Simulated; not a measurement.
# H₃O+ (singlet): geometry optimisation

Aim: relax a generated start of H₃O+ (singlet) and see which bonds hold.

Method: RKS PBE0/def2-SVP; program: unnamed code, Gaussian basis.

## 1. Starting geometry

4 atoms, charge 1, spin multiplicity 1.

Atoms are counted from 1 here; the program's logs count them from 0.

Bond lengths: O1–H2 0.983 Å, O1–H3 0.983 Å, O1–H4 0.984 Å. Angles: H2–O1–H3 112.0°, H2–O1–H4 112.0°, H3–O1–H4 112.0°.

The start is a generated structure. Sticks and bond lists go by distance. 

## 2. The run

Contents of in.yaml:

```yaml
crystal:
  periodic: [false, false, false]
  atoms:
    - {symbol: O, position_ang: [0.196050, -0.061020, -0.056900]}
    - {symbol: H, position_ang: [0.214230, 0.919440, 0.016470]}
    - {symbol: H, position_ang: [-0.413410, -0.366620, -0.765680]}
    - {symbol: H, position_ang: [0.003130, -0.491800, 0.806120]}
basis:
  gaussian: {orbitals: def2-SVP}
total_charge: 1
hamiltonian: {xc: pbe0}
relax: {f_tol: 0.01, max_steps: 150}
```

Launch:

```bash
$ dft run in.yaml --threads 1 --pin off --events-out ev --progress --plain --max-ram 16896MiB --backend cuda --devices 0, --max-vram 18GiB
```

The log of the run, shortened:

```text
Functional definition: PBE0
  name "PBE0"
  cite "Adamo & Barone, J. Chem. Phys. 110, 6158 (1999) doi:10.1063/1.478522"
  cite "Perdew, Burke & Ernzerhof, Phys. Rev. Lett. 77, 3865 (1996) doi:10.1103/PhysRevLett.77.3865"
  parent pbe
[...]
306 factors; integrals over basis functions are off by at most 1.9e-4 eV
[...]
mean field -2083.36706567 eV, -76.5623275064 hartree, gradient 3.3e-5 eV, S^2 0.000000; 0 other end points of the search recorded, 0 dependent functions left out
[...]
reference -2083.36707726 eV, -76.5623279322 hartree; 5, 5 occupied and 24, 24 virtual orbitals, 306 factors
relax step   1: F+E_penalty+E_count = -2083.36706567 eV  Δ(F+E_penalty+E_count) = +0.000e0 eV  max|allowed force component| = 1.082e-1 eV/Å  Δτ_max = 0.0000 Å  (18 SCF iters, accepted)
[...]
relax step   3: F+E_penalty+E_count = -2083.36754105 eV  Δ(F+E_penalty+E_count) = -1.792e-4 eV  max|allowed force component| = 1.609e-2 eV/Å  Δτ_max = 0.0039 Å  (19 SCF iters, accepted)
[...]
relax step   4: F+E_penalty+E_count = -2083.36757496 eV  Δ(F+E_penalty+E_count) = -3.391e-5 eV  max|allowed force component| = 5.600e-3 eV/Å  Δτ_max = 0.0016 Å  (14 SCF iters, accepted)
306 factors; integrals over basis functions are off by at most 1.8e-4 eV
[...]
mean field -2083.36757496 eV, -76.5623462224 hartree, gradient 5.8e-5 eV, S^2 0.000000; 1 other end points of the search recorded, 0 dependent functions left out
[...]
reference -2083.36758642 eV, -76.5623466437 hartree; 5, 5 occupied and 24, 24 virtual orbitals, 306 factors
Total energy: -2083.36758642 eV, -76.5623466437 hartree
Atom 0 at     0.189032    -0.058928    -0.054790 Å, force    -0.001124     0.000170     0.000471 eV/Å
Atom 1 at     0.216853     0.919708     0.015774 Å, force     0.002118     0.005600    -0.000103 eV/Å
Atom 2 at    -0.411447    -0.367734    -0.767215 Å, force    -0.001815    -0.002546    -0.004999 eV/Å
Atom 3 at     0.005562    -0.493046     0.806241 Å, force     0.000821    -0.003225     0.004631 eV/Å
Dipole moment:    -0.294592     0.091834     0.085390 e Å
```

Wall time 5.5 s (1 × NVIDIA H100 80GB HBM3 with 1 thread of AMD EPYC 7R13 (Zen 3), shared host); peak host memory 2.5 GiB.

Step by step:

| step | energy from step 1 (eV) | largest force component (eV/Å) |
| --- | --- | --- |
| 1 | 0.0000 | 0.1082 |
| 2 | -0.0003 | 0.0595 |
| 3 | -0.0005 | 0.0161 |
| 4 | -0.0005 | 0.0056 |

Distances of close pairs at the start and the end, largest changes first:

| bond | before (Å) | after (Å) | change (Å) |
| --- | --- | --- | --- |
| O1–H4 | 0.984 | 0.982 | -0.002 |
| O1–H3 | 0.983 | 0.982 | -0.002 |
| O1–H2 | 0.983 | 0.982 | -0.002 |

Mulliken charges at the end point, from the report:

| atom | value (e) |
| --- | --- |
| O1 | 0.08 |
| H2 | 0.31 |
| H3 | 0.31 |
| H4 | 0.31 |

At the end: Bond lengths: O1–H2 0.982 Å, O1–H3 0.982 Å, O1–H4 0.982 Å. Angles: H2–O1–H3 112.5°, H2–O1–H4 112.5°, H3–O1–H4 112.5°.

## 3. Summary of results

```
                  quantity          value
                     steps              4
             energy gained       0.001 eV
shift from the start (rms)        0.004 Å
              total energy  -2083.3676 eV
```

**Reading.** The bonds of the start are those of the end. O1–H4 went from 0.984 to 0.982 Å. No vibrations were run, so this is a stationary point, not a proven minimum, and this spin need not be the ground state's.
